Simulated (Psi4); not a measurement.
**BHLYP/cc-pVDZ run of C3H2N2 (malononitrile)**

What is the energy change on altering one bond length of C3H2N2 (malononitrile) at BHLYP/cc-pVDZ? 

The calculation is run with Psi4 1.11.

**The experiment to reproduce.**

From NIST CCCBDB, for the gas: dipole moment 3.73 D.

The runs below are set against these values where they give the same quantity.

## 1. The molecule

C3H2N2: 7 atoms, total charge 0, spin state singlet. SMILES: `N#CCC#N`. Geometry: relaxed at PBE0-D4/def2-TZVP.

Bond lengths: N1–C2 1.147 Å, C2–C3 1.458 Å, C3–C4 1.458 Å, C4–N5 1.147 Å, C3–H6 1.094 Å, C3–H7 1.094 Å. Angles: N1–C2–C3 178.6°, C2–C3–C4 112.8°, C3–C4–N5 178.6°, C2–C3–H6 109.1°, C2–C3–H7 109.1°, C4–C3–H6 109.1°, C4–C3–H7 109.1°, H6–C3–H7 107.4°.

## 2. Energy and forces at BHLYP/cc-pVDZ

input.dat

```
memory 2200 MB

molecule mol {
  N     -0.585650    -2.221530     0.657900
  C     -0.391150    -1.105540     0.475580
  C     -0.162590     0.319800     0.272420
  C      0.648110     0.600020    -0.906290
  N      1.284310     0.847250    -1.828590
  H      0.334090     0.732850     1.155760
  H     -1.127130     0.827150     0.173200
  units angstrom
  symmetry c1
}

set {
  basis cc-pVDZ
  puream true
  e_convergence 1e-09
  d_convergence 1e-08
  scf_type pk
  dft_radial_points 99
  dft_spherical_points 590
}

e_tot, wfn = gradient("bhhlyp", return_wfn=True)
oeprop(wfn, "MAYER_INDICES", "QUADRUPOLE", "LOWDIN_CHARGES", title="BHHLYP")
print_variables()
```

Command:

```sh
$ psi4 input.dat output.dat -n 1
```

output.dat (excerpt; [...] marks lines left out):

```text
[...]
  Running in c1 symmetry.
[...]
  Nuclear repulsion =  125.494772489757111
[...]
  Multiplicity = 1
[...]
  Nalpha       = 17
  Nbeta        = 17
[...]
    Number of basis functions: 80
[...]
   @RKS iter   1:  -224.67905149067755   -8.19425e-01   7.55800e-03 DIIS/ADIIS
[...]
   @RKS iter  12:  -224.86003405670380   -3.80851e-12   3.68901e-09 DIIS
[...]
    Orbital Energies [Eh]
    ---------------------
    Doubly Occupied:
       1A    -14.845180     2A    -14.845176     3A    -10.715622
       4A    -10.669982     5A    -10.669962     6A     -1.076008
       7A     -1.063121     8A     -0.953870     9A     -0.681270
      10A     -0.626524    11A     -0.596751    12A     -0.474774
      13A     -0.470073    14A     -0.432545    15A     -0.428792
      16A     -0.418409    17A     -0.408705
[...]
  @RKS Final Energy:  -224.86003405670380
   => Energetics <=
    Nuclear Repulsion Energy =            125.4947724897571106
    One-Electron Energy =                -550.5003037238989236
    Two-Electron Energy =                 216.0482915010517502
    DFT Exchange-Correlation Energy =     -15.9027943236137350
    Empirical Dispersion Energy =           0.0000000000000000
    VV10 Nonlocal Energy =                  0.0000000000000000
    Total Energy =                       -224.8600340567037961
[...]
  -Total Gradient:
     Atom            X                  Y                   Z
    ------   -----------------  -----------------  -----------------
       1       -0.000785845588    -0.004318388806     0.000759383798
       2        0.001486886125     0.007712313629    -0.001477811247
       3        0.001413088823    -0.002786376226    -0.002369564722
       4       -0.004414562562    -0.001963449005     0.006373440702
       5        0.002470084063     0.001017814906    -0.003572841231
       6        0.000142886027     0.000155651351     0.000298715145
       7       -0.000314292036     0.000185885580    -0.000008388783
[...]
 Multipole Moments:
 ------------------------------------------------------------------------------------
     Multipole            Electronic (a.u.)      Nuclear  (a.u.)        Total (a.u.)
 ------------------------------------------------------------------------------------
 L = 1.  Multiply by 2.5417464519 to convert [e a0] to [Debye]
 Dipole X            :          0.5008553           -1.0318886           -0.5310333
 Dipole Y            :         -0.9852978            2.0298453            1.0445475
 Dipole Z            :         -0.8394201            1.7292235            0.8898034
 Magnitude           :                                                    1.4713347
 L = 2.  Multiply by 1.3450342976 to convert [e a0^2] to [Debye ang]
 Quadrupole XX       :        -87.0564510           65.3327056          -21.7237455
 Quadrupole XY       :        -81.6152964           78.1841978           -3.4310986
[...]
```

Run time: 25 s. Hardware: 1 thread of AMD EPYC 7R43 (Zen 3), shared host; peak memory 1.1 GiB.

## 3. The distorted shape

input.json

```json
{
 "schema_name": "qcschema_input",
 "schema_version": 1,
 "molecule": {
  "schema_name": "qcschema_molecule",
  "schema_version": 2,
  "symbols": ["N", "C", "C", "C", "N", "H", "H"],
  "geometry": [-1.87275449, -4.46286603, 2.35702138, -1.50520276, -2.35395058, 2.01248651, -1.07328696, 0.33955166, 1.62856975, 1.2247504, 1.13387347, -1.71263989, 2.42699416, 1.60107046, -3.45553429, -0.13469779, 1.12010304, 3.29784043, -2.8960034, 1.29830421, 1.44107113],
  "molecular_charge": 0,
  "molecular_multiplicity": 1,
  "fix_symmetry": "c1",
  "fix_com": true,
  "fix_orientation": true
 },
 "driver": "gradient",
 "model": {
  "method": "bhhlyp",
  "basis": "cc-pVDZ"
 },
 "keywords": {
  "puream": true,
  "e_convergence": 1e-09,
  "d_convergence": 1e-08,
  "scf_type": "pk",
  "dft_radial_points": 99,
  "dft_spherical_points": 590,
  "scf_properties": ["MAYER_INDICES", "WIBERG_LOWDIN_INDICES", "QUADRUPOLE"]
 }
}
```

Command:

```sh
$ psi4 --qcschema input.json -n 1 --memory 2200MB
```

stdout (excerpt; [...] marks lines left out):

```text
[...]
  Running in c1 symmetry.
[...]
  Nuclear repulsion =  113.799789491373829
[...]
  Multiplicity = 1
[...]
  Nalpha       = 17
  Nbeta        = 17
[...]
    Number of basis functions: 80
[...]
   @RKS iter   1:  -224.54352163643634   -1.21787e+00   8.04823e-03 DIIS/ADIIS
[...]
   @RKS iter  13:  -224.74499955414203   -6.30962e-12   6.28549e-09 DIIS
[...]
  @RKS Final Energy:  -224.74499955414203
   => Energetics <=
    Nuclear Repulsion Energy =            113.7997894913738293
    One-Electron Energy =                -527.1549076724430734
    Two-Electron Energy =                 204.4154284660499172
    DFT Exchange-Correlation Energy =     -15.8053098391226818
    Empirical Dispersion Energy =           0.0000000000000000
    VV10 Nonlocal Energy =                  0.0000000000000000
    Total Energy =                       -224.7449995541420265
[...]
 Multipole Moments:
 ------------------------------------------------------------------------------------
     Multipole            Electronic (a.u.)      Nuclear  (a.u.)        Total (a.u.)
 ------------------------------------------------------------------------------------
 L = 1.  Multiply by 2.5417464519 to convert [e a0] to [Debye]
 Dipole X            :          6.4015313           -7.2734594           -0.8719282
 Dipole Y            :         23.6567793          -22.8973144            0.7594648
 Dipole Z            :         -7.2504099            8.6198194            1.3694095
 Magnitude           :                                                    1.7922969
 L = 2.  Multiply by 1.3450342976 to convert [e a0^2] to [Debye ang]
 Quadrupole XX       :       -125.7739987          103.6931122          -22.0808865
 Quadrupole XY       :       -112.8649107          109.1994097           -3.6655009
[...]
  -Total Gradient:
     Atom            X                  Y                   Z
    ------   -----------------  -----------------  -----------------
       1        0.001243404858     0.001846050308    -0.001667830569
       2       -0.012390375011    -0.015118021739     0.016970273414
       3       -0.018381475772     0.002163258967     0.027539670486
       4        0.056935448953     0.019712944674    -0.082778075607
       5       -0.005620064193    -0.001918616466     0.008174097241
       6       -0.013817270950    -0.003155709708     0.013913032149
       7       -0.007968085811    -0.003532528611     0.017846237773
[...]
```

The result, in JSON:

```text
{
 "driver": "gradient",
 "model": {
  "method": "bhhlyp",
  "basis": "cc-pVDZ"
 },
 "success": true,
 "return_result": [0.0012434048583584711, 0.001846050307868552, -0.0016678305685396133, -0.012390375011192, -0.01511802173862864, 0.01697027341414148, -0.018381475772333733, 0.0021632589672169883, 0.027539670486019713, 0.05693544895307151, 0.01971294467429527, -0.08277807560703077, -0.005620064193142371, -0.0019186164664410366, 0.008174097240995215, -0.013817270949734901, -0.0031557097078521515, 0.013913032149106858, -0.007968085810506564, -0.003532528610511926, 0.017846237773437273],
 "properties": {
  "calcinfo_nbasis": 80,
  "calcinfo_nmo": 80,
  "calcinfo_nalpha": 17,
  "calcinfo_nbeta": 17,
  "calcinfo_natom": 7,
  "nuclear_repulsion_energy": 113.79978949137383,
  "return_energy": -224.74499955414203,
  "return_gradient": [0.0012434048583584711, 0.001846050307868552, -0.0016678305685396133, -0.012390375011192, -0.01511802173862864, 0.01697027341414148, -0.018381475772333733, 0.0021632589672169883, 0.027539670486019713, 0.05693544895307151, 0.01971294467429527, -0.08277807560703077, -0.005620064193142371, -0.0019186164664410366, 0.008174097240995215, -0.013817270949734901, -0.0031557097078521515, 0.013913032149106858, -0.007968085810506564, -0.003532528610511926, 0.017846237773437273],
  "scf_one_electron_energy": -527.1549076724431,
  "scf_two_electron_energy": 204.41542846604992,
  "scf_xc_energy": -15.805309839122682,
  "scf_dipole_moment": [-0.8719281691542964, 0.7594648244627997, 1.3694095258977725],
  "scf_total_energy": -224.74499955414203,
  "scf_total_gradient": [0.0012434048583584711, 0.001846050307868552, -0.0016678305685396133, -0.012390375011192, -0.01511802173862864, 0.01697027341414148, -0.018381475772333733, 0.0021632589672169883, 0.027539670486019713, 0.05693544895307151, 0.01971294467429527, -0.08277807560703077, -0.005620064193142371, -0.0019186164664410366, 0.008174097240995215, -0.013817270949734901, -0.0031557097078521515, 0.013913032149106858, -0.007968085810506564, -0.003532528610511926, 0.017846237773437273],
  "scf_iterations": 13
 }
}
```

Wall time 25 s (1 thread of AMD EPYC 7R43 (Zen 3), shared host); peak memory 1.1 GiB.

## 4. What came out

Level: BHLYP/cc-pVDZ.

| quantity | value |
| --- | --- |
| first shape: total energy | -224.86003 Eh |
| first shape: dipole moment | 3.74 D |
| first shape: HOMO energy | -11.12 eV |
| first shape: LUMO energy | 1.00 eV |
| first shape: HOMO–LUMO gap | 12.12 eV |
| first shape: largest force on an atom | 0.411 eV/Å |
| distorted shape: total energy | -224.74500 Eh |
| distorted shape: dipole moment | 4.56 D |
| distorted shape: HOMO energy | -11.13 eV |
| distorted shape: LUMO energy | -2.90 eV |
| distorted shape: HOMO–LUMO gap | 8.23 eV |
| distorted shape: largest force on an atom | 5.265 eV/Å |
| energy change with the C3–C4 bond stretched from 1.458 to 2.187 Å | 3.130 eV |

With the C3–C4 bond stretched from 1.458 to 2.187 Å the energy rises by 3.13 eV (302 kJ/mol). The first shape isn't relaxed at this level, so the change isn't measured from a minimum. The largest force (first shape) is 0.41 eV/Å: the shape isn't a stationary point for this species at this level. Experiment gives 3.73 D for the dipole moment (NIST CCCBDB), so the computed value is within 0.01 D.
